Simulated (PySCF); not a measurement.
CF₄, charge -1, doublet, at the geometry of the source list (a state made from the parent by changing its charge; the spin is typed, not shown lowest) (in this run its highest filled SCF level lies above zero, so its values depend strongly on the basis, on diffuse functions most of all); CAMB3LYP/3-21G run with PySCF.

PySCF was given this input:
```python
from pyscf import gto, scf, dft

mol = gto.Mole()
mol.atom = '''
    F    -0.03650000   -1.03070000   -0.81450000
    C     0.00000000    0.00000000   -0.00000000
    F    -0.13860000    1.10930000   -0.69080000
    F    -0.97710000   -0.09710000    0.87340000
    F     1.15220000    0.01840000    0.63180000
'''
mol.basis = '3-21g'
mol.charge = -1
mol.spin = 1
mol.verbose = 4
mol.build()

mf = dft.UKS(mol)
mf.xc = 'camb3lyp'
mf.kernel()
```

Output, abridged:

```
PySCF version 2.14.0

[INPUT] verbose = 4
[INPUT] num. atoms = 5
[INPUT] num. electrons = 43
[INPUT] charge = -1
[INPUT] spin (= nelec alpha-beta = 2S) = 1
[INPUT] symmetry False subgroup None
[INPUT] Mole.unit = angstrom
[INPUT] Symbol           X                Y                Z      unit          X                Y                Z       unit  Magmom
[INPUT]  1 F     -0.036500000000  -1.030700000000  -0.814500000000 AA   -0.068975003547  -1.947740716589  -1.539181928458 Bohr   0.0
[INPUT]  2 C      0.000000000000   0.000000000000   0.000000000000 AA    0.000000000000   0.000000000000   0.000000000000 Bohr   0.0
[INPUT]  3 F     -0.138600000000   1.109300000000  -0.690800000000 AA   -0.261916040865   2.096273189980  -1.305422806850 Bohr   0.0
[INPUT]  4 F     -0.977100000000  -0.097100000000   0.873400000000 AA   -1.846451396313  -0.183492406695   1.650486797195 Bohr   0.0
[INPUT]  5 F      1.152200000000   0.018400000000   0.631800000000 AA    2.177342440724   0.034770960692   1.193928965500 Bohr   0.0

nuclear repulsion = 206.817744353436
number of shells = 25
number of NR pGTOs = 75
number of NR cGTOs = 45
basis = 3-21g
ecp = {}

******** <class 'pyscf.dft.uks.UKS'> ********
method = UKS
initial guess = minao
damping factor = 0
level_shift factor = 0
DIIS = <class 'pyscf.scf.diis.CDIIS'>
diis_start_cycle = 1
diis_space = 8
diis_damp = 0
SCF conv_tol = 1e-09
SCF conv_tol_grad = None
SCF max_cycles = 50
direct_scf = True
direct_scf_tol = 1e-13
number electrons alpha = 22  beta = 21
XC library pyscf.dft.libxc version 7.1.2
    S. Lehtola, C. Steigemann, M. J. T. Oliveira, and M. A. L. Marques,  SoftwareX 7, 1–5 (2018)
XC functionals = camb3lyp
    T. Yanai, D. P. Tew, and N. C. Handy,  Chem. Phys. Lett. 393, 51 (2004)
radial grids:
    Treutler-Ahlrichs [JCP 102, 346 (1995); DOI:10.1063/1.469408] (M4) radial grids

becke partition: Becke, JCP 88, 2547 (1988); DOI:10.1063/1.454033
pruning grids: <function nwchem_prune>
grids dens level: 3
symmetrized grids: False
atomic radii adjust function: <function treutler_atomic_radii_adjust>
small_rho_cutoff = 0
Set gradient conv threshold to 3.16228e-05
tot grids = 71168
init E= -435.692985881725

cycle= 1 E= -434.464443444229  delta_E= 1.23  |g|= 0.777  |ddm|= 4.29
cycle= 2 E= -434.472131412191  delta_E= -0.00769  |g|= 0.783  |ddm|= 0.862
cycle= 3 E= -434.642776354695  delta_E= -0.171  |g|= 0.0117  |ddm|= 0.441
cycle= 4 E= -434.642830273545  delta_E= -5.39e-05  |g|= 0.00427  |ddm|= 0.016
cycle= 5 E= -434.642839148614  delta_E= -8.88e-06  |g|= 0.000434  |ddm|= 0.0118
cycle= 6 E= -434.642839319638  delta_E= -1.71e-07  |g|= 8.87e-05  |ddm|= 0.0012
cycle= 7 E= -434.642839328974  delta_E= -9.34e-09  |g|= 4.84e-05  |ddm|= 0.000344
cycle= 8 E= -434.642839329713  delta_E= -7.39e-10  |g|= 1.32e-05  |ddm|= 6.33e-05
Extra cycle  E= -434.642839329781  delta_E= -6.78e-11  |g|= 1.45e-05  |ddm|= 5.61e-05
converged SCF energy = -434.642839329781  <S^2> = 0.75141962  2S+1 = 2.0014191
```
